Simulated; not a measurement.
# CH4O (methanol): a chain of runs

Aim: a structure relaxation (singlet CH4O, wB97/def2-SV(P)), then the harmonic vibrations (singlet CH4O, wB97/def2-SV(P)), then the energy (singlet CH4O, CCSD(T)/STO-3G), then a single-point energy (doublet CH4O+, UCCSD(T)/STO-3G), then a geometry optimisation (doublet CH4O+, U-wB97/def2-SV(P)) of CH4O. 

The results are computed with an electronic-structure code.

**What was measured.**

From NIST CCCBDB, for the gas: vertical ionisation energy 10.96 eV; adiabatic ionisation energy 10.84 eV; dipole moment 1.7 D.

How close the calculation comes is told below.

### Step 1. The structure to begin with

CH4O: 6 atoms, total charge 0, spin state singlet. As SMILES, `CO`. All atoms were displaced at random from a relaxed shape. The run starts from this shape.

Bond lengths: C1–O2 1.423 Å, C1–H3 1.231 Å, C1–H4 0.970 Å, C1–H5 1.224 Å, O2–H6 0.928 Å. Angles: C1–O2–H6 114.2°, O2–C1–H3 104.2°, O2–C1–H4 110.2°, O2–C1–H5 107.7°, H3–C1–H4 116.0°, H3–C1–H5 106.0°, H4–C1–H5 112.1°.

### Step 2. A structure relaxation at wB97/def2-SV(P) (run 1)

job.yaml reads:

```yaml
basis:
  gaussian:
    orbitals: def2-SV_P_.json
crystal:
  periodic: [false, false, false]
  atoms:
    - {symbol: C, position_ang: [-0.030313, -0.228081, -0.295727]}
    - {symbol: O, position_ang: [-0.133495, 0.315183, 1.015964]}
    - {symbol: H, position_ang: [-0.939421, -1.055700, -0.352640]}
    - {symbol: H, position_ang: [0.864549, -0.569149, -0.447685]}
    - {symbol: H, position_ang: [-0.327065, 0.655361, -1.089762]}
    - {symbol: H, position_ang: [0.487799, 0.978488, 1.202709]}
hamiltonian:
  xc: {name: wB97}
relax: {}
```

The basis set def2-SV(P) is read from a file made from the Basis Set Exchange's data (not shown).

The run is started by

```sh
dft run job.yaml --threads 1 --pin off --max-ram 2610MiB --events-out events.jsonl --progress --plain --runs-dir runs
```

Log:

```text
Warning: RAYON_NUM_THREADS=1 ignored (pool sized by the plan → 1); use --threads N
The last accepted step is kept in runs//last_step.txt (removed where the run ends without a failure and the disk answers)
Functional definition: wB97
  name "wB97"
  parameter omega = 0.4/bohr
  parameter cx1 = 1.13116
  parameter cx2 = -2.74915
  parameter cx3 = 12.0900
  parameter cx4 = -5.71642
  parameter css1 = -2.55352
  parameter css2 = 11.8926
  parameter css3 = -26.9452
  parameter css4 = 17.0927
  parameter cos1 = 3.99051
  parameter cos2 = -17.0066
  parameter cos3 = 1.07292
  parameter cos4 = 8.88211
  exchange = spin_sum(e_x_unif_sr(omega)*poly(b97_u_x, 1, cx1, cx2, cx3, cx4)) + exact_x_lr(omega)
  correlation = spin_sum(e_c_pw_same_spin*poly(b97_u_same, 1, css1, css2, css3, css4))
      + integral(e_c_pw_opposite_spin*poly(b97_u_opposite, 1, cos1, cos2, cos3, cos4))
440 factors; integrals over basis functions are off by at most 3.8e-4 eV
180 factors; integrals over basis functions are off by at most 5.9e-7 eV
mean field evaluation 1: about -3142.1991 eV, gradient 3.5e1 eV
mean field evaluation 2: about -3142.8466 eV, gradient 3.1e1 eV
mean field evaluation 4: about -3144.4006 eV, gradient 8.3e-1 eV
mean field evaluation 8: about -3144.3994 eV, gradient 3.2e-3 eV
mean field -3144.39937005 eV, -115.5545454990 hartree, gradient 2.8e-5 eV, S^2 0.000000; 0 other end points of the search recorded, 0 dependent functions left out
the calculation of the forces begins
reference -3144.39936398 eV, -115.5545452758 hartree; 9, 9 occupied and 27, 27 virtual orbitals, 440 factors
relax step   1: F+E_penalty+E_count = -3144.39937005 eV  Δ(F+E_penalty+E_count) = +0.000e0 eV  max|allowed force component| = 9.395e0 eV/Å  Δτ_max = 0.0000 Å  (22 SCF iters, accepted)
these checks for a lower state are left out or cut short: starts, cluster_reference, orbital_swaps, neighbouring_geometries, increment
440 factors; integrals over basis functions are off by at most 4.1e-4 eV
180 factors; integrals over basis functions are off by at most 5.8e-7 eV
mean field evaluation 16: about -3145.2877 eV, gradient 1.1e-1 eV
mean field -3145.28776261 eV, -115.5871933234 hartree, gradient 1.8e-5 eV, S^2 0.000000; 0 other end points of the search recorded, 0 dependent functions left out
the calculation of the forces begins
reference -3145.28775660 eV, -115.5871931023 hartree; 9, 9 occupied and 27, 27 virtual orbitals, 440 factors
relax step   2: F+E_penalty+E_count = -3145.28776261 eV  Δ(F+E_penalty+E_count) = -8.884e-1 eV  max|allowed force component| = 1.797e0 eV/Å  Δτ_max = 0.0981 Å  (27 SCF iters, accepted)
these checks for a lower state are left out or cut short: starts, cluster_reference, orbital_swaps, neighbouring_geometries, increment
440 factors; integrals over basis functions are off by at most 4.1e-4 eV
180 factors; integrals over basis functions are off by at most 5.7e-7 eV
mean field -3145.30611529 eV, -115.5878677719 hartree, gradient 4.7e-5 eV, S^2 0.000000; 0 other end points of the search recorded, 0 dependent functions left out
the calculation of the forces begins
reference -3145.30610932 eV, -115.5878675525 hartree; 9, 9 occupied and 27, 27 virtual orbitals, 440 factors
relax step   3: F+E_penalty+E_count = -3145.30611529 eV  Δ(F+E_penalty+E_count) = -1.835e-2 eV  max|allowed force component| = 1.006e0 eV/Å  Δτ_max = 0.1055 Å  (25 SCF iters, accepted)
these checks for a lower state are left out or cut short: starts, cluster_reference, orbital_swaps, neighbouring_geometries, increment
440 factors; integrals over basis functions are off by at most 4.2e-4 eV
180 factors; integrals over basis functions are off by at most 5.7e-7 eV
mean field -3145.34910577 eV, -115.5894476428 hartree, gradient 5.3e-5 eV, S^2 0.000000; 0 other end points of the search recorded, 0 dependent functions left out
the calculation of the forces begins
reference -3145.34909978 eV, -115.5894474226 hartree; 9, 9 occupied and 27, 27 virtual orbitals, 440 factors
relax step   4: F+E_penalty+E_count = -3145.34910577 eV  Δ(F+E_penalty+E_count) = -4.299e-2 eV  max|allowed force component| = 1.597e-1 eV/Å  Δτ_max = 0.0690 Å  (24 SCF iters, accepted)
these checks for a lower state are left out or cut short: starts, cluster_reference, orbital_swaps, neighbouring_geometries, increment
440 factors; integrals over basis functions are off by at most 4.2e-4 eV
180 factors; integrals over basis functions are off by at most 5.7e-7 eV
mean field evaluation 32: about -3145.3531 eV, gradient 1.8e-3 eV
mean field -3145.35001510 eV, -115.5894810600 hartree, gradient 4.6e-5 eV, S^2 0.000000; 0 other end points of the search recorded, 0 dependent functions left out
the calculation of the forces begins
reference -3145.35000910 eV, -115.5894808396 hartree; 9, 9 occupied and 27, 27 virtual orbitals, 440 factors
relax step   5: F+E_penalty+E_count = -3145.35001510 eV  Δ(F+E_penalty+E_count) = -9.093e-4 eV  max|allowed force component| = 1.158e-2 eV/Å  Δτ_max = 0.0093 Å  (25 SCF iters, accepted)
these checks for a lower state are left out or cut short: starts, cluster_reference, orbital_swaps, neighbouring_geometries, increment
440 factors; integrals over basis functions are off by at most 4.2e-4 eV
180 factors; integrals over basis functions are off by at most 5.7e-7 eV
mean field -3145.35002544 eV, -115.5894814401 hartree, gradient 5.2e-5 eV, S^2 0.000000; 0 other end points of the search recorded, 0 dependent functions left out
the calculation of the forces begins
reference -3145.35001944 eV, -115.5894812198 hartree; 9, 9 occupied and 27, 27 virtual orbitals, 440 factors
relax step   6: F+E_penalty+E_count = -3145.35002544 eV  Δ(F+E_penalty+E_count) = -1.035e-5 eV  max|allowed force component| = 1.022e-3 eV/Å  Δτ_max = 0.0013 Å  (19 SCF iters, accepted)
440 factors; integrals over basis functions are off by at most 4.2e-4 eV
180 factors; integrals over basis functions are off by at most 5.7e-7 eV
mean field -3145.35002544 eV, -115.5894814401 hartree, gradient 5.2e-5 eV, S^2 0.000000; 1 other end points of the search recorded, 0 dependent functions left out
the calculation of the forces begins
reference -3145.35001944 eV, -115.5894812198 hartree; 9, 9 occupied and 27, 27 virtual orbitals, 440 factors
Total energy: -3145.35001944 eV, -115.5894812198 hartree
Atom 0 at    -0.098813    -0.185258    -0.269461 Å, force    -0.000212    -0.000344     0.001022 eV/Å
Atom 1 at    -0.176366     0.298325     1.047857 Å, force     0.000019    -0.000163    -0.000234 eV/Å
Atom 2 at    -0.858893    -0.978023    -0.372841 Å, force    -0.000130     0.000420    -0.000229 eV/Å
Atom 3 at     0.890837    -0.631189    -0.505708 Å, force     0.000189     0.000149    -0.000593 eV/Å
Atom 4 at    -0.318383     0.596429    -1.027657 Å, force     0.000267    -0.000340     0.000026 eV/Å
Atom 5 at     0.483672     0.995818     1.160670 Å, force    -0.000134     0.000279     0.000008 eV/Å
Dipole moment:     0.241988     0.137276    -0.237221 e Å
```

It took 9.6 s on 1 thread of Arm Neoverse V2, shared host; peak memory 0.12 GiB.

Step by step:

| step | energy from the first frame kept (eV) | largest force (eV/Å) |
| --- | --- | --- |
| 1 | 0.0000 | 10.1082 |
| 2 | -0.8884 | 1.9644 |
| 3 | -0.9067 | 1.2292 |
| 4 | -0.9497 | 0.1709 |
| 5 | -0.9506 | 0.0119 |
| 6 | -0.9507 | 0.0011 |

After the run. Bond lengths: C1–O2 1.405 Å, C1–H3 1.103 Å, C1–H4 1.111 Å, C1–H5 1.111 Å, O2–H6 0.967 Å. Angles: C1–O2–H6 108.7°, O2–C1–H3 107.3°, O2–C1–H4 112.7°, O2–C1–H5 112.7°, H3–C1–H4 107.8°, H3–C1–H5 107.8°, H4–C1–H5 108.3°.

### Step 3. Vibrational wavenumbers at wB97/def2-SV(P) (run 2)

job.yaml reads:

```yaml
crystal:
  periodic: [false, false, false]
  atoms:
    - {symbol: C, position_ang: [-0.098813, -0.185258, -0.269461]}
    - {symbol: O, position_ang: [-0.176366, 0.298325, 1.047857]}
    - {symbol: H, position_ang: [-0.858893, -0.978023, -0.372841]}
    - {symbol: H, position_ang: [0.890837, -0.631189, -0.505708]}
    - {symbol: H, position_ang: [-0.318383, 0.596429, -1.027657]}
    - {symbol: H, position_ang: [0.483672, 0.995818, 1.160670]}
basis:
  gaussian:
    orbitals: def2-SV_P_.json
hamiltonian:
  xc: {name: wB97}
phonons:
  amplitude: 0.001
```

The basis set def2-SV(P) is read from a file made from the Basis Set Exchange's data (not shown).

The run is started by

```sh
dft run job.yaml --threads 1 --pin off --max-ram 2610MiB --events-out events.jsonl --progress --plain --runs-dir runs
```

Log:

```text
Warning: RAYON_NUM_THREADS=1 ignored (pool sized by the plan → 1); use --threads N
[... 17 set-up lines as earlier in the session ...]
      + integral(e_c_pw_opposite_spin*poly(b97_u_opposite, 1, cos1, cos2, cos3, cos4))
440 factors; integrals over basis functions are off by at most 4.2e-4 eV
180 factors; integrals over basis functions are off by at most 5.7e-7 eV
mean field evaluation 1: about -3143.2542 eV, gradient 3.3e1 eV
mean field evaluation 2: about -3143.8946 eV, gradient 3.0e1 eV
mean field evaluation 4: about -3145.3521 eV, gradient 8.0e-1 eV
mean field evaluation 8: about -3145.3500 eV, gradient 2.9e-3 eV
mean field -3145.35002263 eV, -115.5894813369 hartree, gradient 2.6e-5 eV, S^2 0.000000; 0 other end points of the search recorded, 0 dependent functions left out
[... 6 lines left out ...]
mean field -3145.34999275 eV, -115.5894802386 hartree, gradient 7.4e-7 eV, S^2 0.000000; 0 other end points of the search recorded, 0 dependent functions left out
[... 5 lines left out ...]
mean field -3145.34999327 eV, -115.5894802578 hartree, gradient 8.0e-7 eV, S^2 0.000000; 0 other end points of the search recorded, 0 dependent functions left out
[... 5 lines left out ...]
mean field -3145.34999255 eV, -115.5894802315 hartree, gradient 2.7e-6 eV, S^2 0.000000; 0 other end points of the search recorded, 0 dependent functions left out
[... 6 lines left out ...]
mean field -3145.34999399 eV, -115.5894802844 hartree, gradient 1.1e-6 eV, S^2 0.000000; 0 other end points of the search recorded, 0 dependent functions left out
[... 5 lines left out ...]
mean field -3145.34999702 eV, -115.5894803958 hartree, gradient 1.2e-6 eV, S^2 0.000000; 0 other end points of the search recorded, 0 dependent functions left out
[... 5 lines left out ...]
mean field -3145.34999563 eV, -115.5894803446 hartree, gradient 1.7e-6 eV, S^2 0.000000; 0 other end points of the search recorded, 0 dependent functions left out
[... 5 lines left out ...]
mean field -3145.35000737 eV, -115.5894807760 hartree, gradient 2.8e-6 eV, S^2 0.000000; 0 other end points of the search recorded, 0 dependent functions left out
[... 5 lines left out ...]
mean field -3145.35000753 eV, -115.5894807821 hartree, gradient 2.9e-6 eV, S^2 0.000000; 0 other end points of the search recorded, 0 dependent functions left out
[... 6 lines left out ...]
mean field -3145.35000499 eV, -115.5894806886 hartree, gradient 1.0e-6 eV, S^2 0.000000; 0 other end points of the search recorded, 0 dependent functions left out
[... 5 lines left out ...]
mean field -3145.35000491 eV, -115.5894806855 hartree, gradient 2.9e-6 eV, S^2 0.000000; 0 other end points of the search recorded, 0 dependent functions left out
[... 5 lines left out ...]
mean field -3145.35000386 eV, -115.5894806471 hartree, gradient 2.9e-6 eV, S^2 0.000000; 0 other end points of the search recorded, 0 dependent functions left out
[... 5 lines left out ...]
mean field -3145.35000429 eV, -115.5894806627 hartree, gradient 2.8e-6 eV, S^2 0.000000; 0 other end points of the search recorded, 0 dependent functions left out
[... 5 lines left out ...]
mean field -3145.35001308 eV, -115.5894809859 hartree, gradient 1.5e-6 eV, S^2 0.000000; 0 other end points of the search recorded, 0 dependent functions left out
[... 6 lines left out ...]
mean field -3145.35001337 eV, -115.5894809964 hartree, gradient 1.4e-6 eV, S^2 0.000000; 0 other end points of the search recorded, 0 dependent functions left out
[... 5 lines left out ...]
mean field -3145.35001310 eV, -115.5894809868 hartree, gradient 9.4e-7 eV, S^2 0.000000; 0 other end points of the search recorded, 0 dependent functions left out
[... 5 lines left out ...]
mean field -3145.35001227 eV, -115.5894809562 hartree, gradient 6.8e-7 eV, S^2 0.000000; 0 other end points of the search recorded, 0 dependent functions left out
[... 5 lines left out ...]
mean field -3145.35001947 eV, -115.5894812207 hartree, gradient 1.8e-6 eV, S^2 0.000000; 0 other end points of the search recorded, 0 dependent functions left out
[... 5 lines left out ...]
mean field -3145.35001973 eV, -115.5894812301 hartree, gradient 1.7e-6 eV, S^2 0.000000; 0 other end points of the search recorded, 0 dependent functions left out
[... 5 lines left out ...]
mean field -3145.35000949 eV, -115.5894808540 hartree, gradient 7.5e-7 eV, S^2 0.000000; 0 other end points of the search recorded, 0 dependent functions left out
[... 6 lines left out ...]
mean field -3145.35000892 eV, -115.5894808330 hartree, gradient 1.3e-6 eV, S^2 0.000000; 0 other end points of the search recorded, 0 dependent functions left out
[... 5 lines left out ...]
mean field -3145.35001842 eV, -115.5894811821 hartree, gradient 1.4e-6 eV, S^2 0.000000; 0 other end points of the search recorded, 0 dependent functions left out
[... 5 lines left out ...]
mean field -3145.35001785 eV, -115.5894811613 hartree, gradient 1.4e-6 eV, S^2 0.000000; 0 other end points of the search recorded, 0 dependent functions left out
[... 5 lines left out ...]
mean field -3145.35001873 eV, -115.5894811934 hartree, gradient 1.8e-6 eV, S^2 0.000000; 0 other end points of the search recorded, 0 dependent functions left out
[... 5 lines left out ...]
mean field -3145.35001971 eV, -115.5894812296 hartree, gradient 1.7e-6 eV, S^2 0.000000; 0 other end points of the search recorded, 0 dependent functions left out
[... 6 lines left out ...]
mean field -3145.35002003 eV, -115.5894812411 hartree, gradient 1.4e-6 eV, S^2 0.000000; 0 other end points of the search recorded, 0 dependent functions left out
[... 5 lines left out ...]
mean field -3145.35001952 eV, -115.5894812227 hartree, gradient 1.4e-6 eV, S^2 0.000000; 0 other end points of the search recorded, 0 dependent functions left out
[... 5 lines left out ...]
mean field -3145.35001286 eV, -115.5894809777 hartree, gradient 1.1e-6 eV, S^2 0.000000; 0 other end points of the search recorded, 0 dependent functions left out
[... 5 lines left out ...]
mean field -3145.35001321 eV, -115.5894809908 hartree, gradient 1.1e-6 eV, S^2 0.000000; 0 other end points of the search recorded, 0 dependent functions left out
[... 5 lines left out ...]
mean field -3145.35001392 eV, -115.5894810166 hartree, gradient 1.9e-6 eV, S^2 0.000000; 0 other end points of the search recorded, 0 dependent functions left out
[... 6 lines left out ...]
mean field -3145.35001359 eV, -115.5894810046 hartree, gradient 1.6e-6 eV, S^2 0.000000; 0 other end points of the search recorded, 0 dependent functions left out
[... 5 lines left out ...]
mean field -3145.35001078 eV, -115.5894809015 hartree, gradient 1.9e-6 eV, S^2 0.000000; 0 other end points of the search recorded, 0 dependent functions left out
[... 5 lines left out ...]
mean field -3145.35001089 eV, -115.5894809053 hartree, gradient 1.7e-6 eV, S^2 0.000000; 0 other end points of the search recorded, 0 dependent functions left out
[... 5 lines left out ...]
mean field -3145.35000955 eV, -115.5894808563 hartree, gradient 2.0e-6 eV, S^2 0.000000; 0 other end points of the search recorded, 0 dependent functions left out
[... 5 lines left out ...]
mean field -3145.35000924 eV, -115.5894808447 hartree, gradient 2.1e-6 eV, S^2 0.000000; 0 other end points of the search recorded, 0 dependent functions left out
[... 5 lines left out ...]
mean field -3145.35001970 eV, -115.5894812292 hartree, gradient 6.7e-7 eV, S^2 0.000000; 0 other end points of the search recorded, 0 dependent functions left out
[... 6 lines left out ...]
mean field -3145.35001975 eV, -115.5894812309 hartree, gradient 1.0e-5 eV, S^2 0.000000; 0 other end points of the search recorded, 0 dependent functions left out
[... 2 lines left out ...]
Total energy: -3145.35001664 eV, -115.5894811166 hartree
Atom 0 at    -0.098813    -0.185258    -0.269461 Å, force    -0.000244    -0.000719     0.000721 eV/Å
Atom 1 at    -0.176366     0.298325     1.047857 Å, force    -0.000072     0.000056    -0.000247 eV/Å
Atom 2 at    -0.858893    -0.978023    -0.372841 Å, force    -0.000135     0.000425    -0.000129 eV/Å
Atom 3 at     0.890837    -0.631189    -0.505708 Å, force     0.000265     0.000281    -0.000493 eV/Å
Atom 4 at    -0.318383     0.596429    -1.027657 Å, force     0.000249    -0.000186     0.000170 eV/Å
Atom 5 at     0.483672     0.995818     1.160670 Å, force    -0.000063     0.000143    -0.000021 eV/Å
Dipole moment:     0.241990     0.137277    -0.237222 e Å
Vibrations: 353.21 1085.37 1147.55 1184.09 1388.76 1490.78 1492.39 1515.22 3017.15 3089.53 3175.66 3788.48 cm⁻¹, zero-point energy 1.408969 eV
```

It took 35 s on 1 thread of Arm Neoverse V2, shared host; peak memory 0.11 GiB.

### Step 4. A single-point energy at CCSD(T)/STO-3G (run 3)

in.yaml reads:

```yaml
crystal:
  periodic: [false, false, false]
  atoms:
    - {symbol: C, position_ang: [-0.098813, -0.185258, -0.269461]}
    - {symbol: O, position_ang: [-0.176366, 0.298325, 1.047857]}
    - {symbol: H, position_ang: [-0.858893, -0.978023, -0.372841]}
    - {symbol: H, position_ang: [0.890837, -0.631189, -0.505708]}
    - {symbol: H, position_ang: [-0.318383, 0.596429, -1.027657]}
    - {symbol: H, position_ang: [0.483672, 0.995818, 1.160670]}
basis:
  gaussian:
    orbitals: STO-3G
output: {orbitals: {seedname: orbitals}}
scf:
  omitted_lower_state_checks: [cluster_reference]
correlation:
  method: ccsd_t
```

The run is started by

```sh
dft run in.yaml --threads 1 --pin off --max-ram 2610MiB --events-out events.jsonl --progress --plain --runs-dir runs
```

Log:

```text
Warning: RAYON_NUM_THREADS=1 ignored (pool sized by the plan → 1); use --threads N
Functional definition: HF
  name "HF"
  exchange = exact_x
  correlation = 0
these checks for a lower state are left out or cut short: cluster_reference
194 factors; integrals over basis functions are off by at most 3.6e-5 eV
mean field evaluation 1: about -3088.4000 eV, gradient 1.9e1 eV
mean field evaluation 2: about -3088.5075 eV, gradient 1.9e1 eV
mean field evaluation 4: about -3089.7608 eV, gradient 9.2e-1 eV
mean field evaluation 8: about -3089.7636 eV, gradient 2.8e-6 eV
mean field -3089.76357857 eV, -113.5467171955 hartree, gradient 3.0e-6 eV, S^2 0.000000; 0 other end points of the search recorded, 0 dependent functions left out
2 core orbitals not correlated: weight in the atoms' cores, before any rotation towards them, 1.000 or more for the frozen orbitals, at most 0.000 for the correlated occupied ones
reference -3089.76357857 eV, -113.5467171955 hartree; 7, 7 occupied and 5, 5 virtual orbitals, 194 factors
second order -2.39506866 eV of doubles, -0.00000000 eV of singles
cycle   1  -2.95937185 eV  change   -5.6e-1 eV  update   5.4e-2
cycle   2  -3.22411499 eV  change   -2.6e-1 eV  update   2.0e-2
cycle   3  -3.24151114 eV  change   -1.7e-2 eV  update   4.0e-3
cycle   4  -3.24374030 eV  change   -2.2e-3 eV  update   1.4e-3
cycle   5  -3.24370767 eV  change    3.3e-5 eV  update   3.3e-4
cycle   6  -3.24368257 eV  change    2.5e-5 eV  update   7.1e-5
cycle   7  -3.24366085 eV  change    2.2e-5 eV  update   2.3e-5
cycle   8  -3.24366593 eV  change   -5.1e-6 eV  update   4.7e-6
perturbative correction -0.02135676 eV, -0.0007848465 hartree
Total energy: -3093.02860126 eV, -113.6667045663 hartree
Checks for a lower state left out: cluster_reference
```

Wall time 0.08 s (1 thread of Arm Neoverse V2, shared host).

[end of part 1 of 2]
